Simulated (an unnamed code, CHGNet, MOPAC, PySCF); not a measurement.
# How well does each level of theory give the lattice parameter a of zinc-blende InAs?

Reference value: 6.047 Å (measured, static lattice: zero-point anharmonic expansion removed; as tabulated in Mejia-Rodriguez and Trickey (2018), arXiv:1807.09216).

```csv
level (code),value (Å)
PM6 semi-empirical Hartree-Fock (MOPAC),5.976
CHGNet-r²SCAN,6.111
LDA (unnamed code),___
PBE (unnamed code),___
PBEsol+SOC (unnamed code),6.085
PBE-D3(BJ) (unnamed code),6.111
r²SCAN (unnamed code),6.109
r²SCAN-D4 (unnamed code),6.088
r²SCAN+rVV10 (unnamed code),6.083
B3LYP (VWN-RPA form) (unnamed code),6.207
Hartree–Fock (unnamed code),___
MP2 (PySCF),___
```

### Question
Complete the blanks.

### Answer

- LDA (unnamed code), value (Å): 6.026
- PBE (unnamed code), value (Å): 6.186
- Hartree–Fock (unnamed code), value (Å): 6.175
- MP2 (PySCF), value (Å): 6.154 ± 0.02

Errors against the reference: PM6 semi-empirical Hartree-Fock (MOPAC) -1.17 %, CHGNet-r²SCAN +1.06 %, LDA -0.35 %, PBE +2.30 %, PBEsol+SOC +0.63 %, PBE-D3(BJ) +1.06 %, r²SCAN +1.03 %, r²SCAN-D4 +0.68 %, r²SCAN+rVV10 +0.60 %, B3LYP (VWN-RPA form) +2.65 %, Hartree–Fock +2.12 %, MP2 +1.77 %.

Once the reference is moved by up to 0.10 % (a margin picked here for doubts on the reference and the settings) and values within 0.10 % count as equal, the nearest can be LDA (-0.35 %), r²SCAN+rVV10 (+0.60 %) or PBEsol+SOC (+0.63 %). Of all the levels listed, B3LYP (VWN-RPA form) (+2.65 %) misses by most. Within 2 %: PM6 semi-empirical Hartree-Fock (MOPAC), CHGNet-r²SCAN, LDA, PBEsol+SOC, PBE-D3(BJ), r²SCAN, r²SCAN-D4, r²SCAN+rVV10, MP2.

A ± on a computed value is a rough bar: the spread of its extrapolation, a floor set from checks against published values, or a statistical error. PM6 semi-empirical Hartree-Fock (MOPAC): the method was fitted mainly to molecules. PM6 semi-empirical Hartree-Fock (MOPAC): the run uses a supercell at the zone centre in place of a k mesh. MP2 (PySCF): the In 4d shell is left out of the correlation, and the ± doesn't cover what this changes. Cutoffs and k meshes differ between the levels. The unnamed code's density-functional and Hartree–Fock values are scalar-relativistic unless marked +SOC, with PAW data made under PBE.

Machine-learned potentials (CHGNet-r²SCAN) are trained on DFT data: a solid inside that data is no test of them.

Differences are worked out from the printed values.
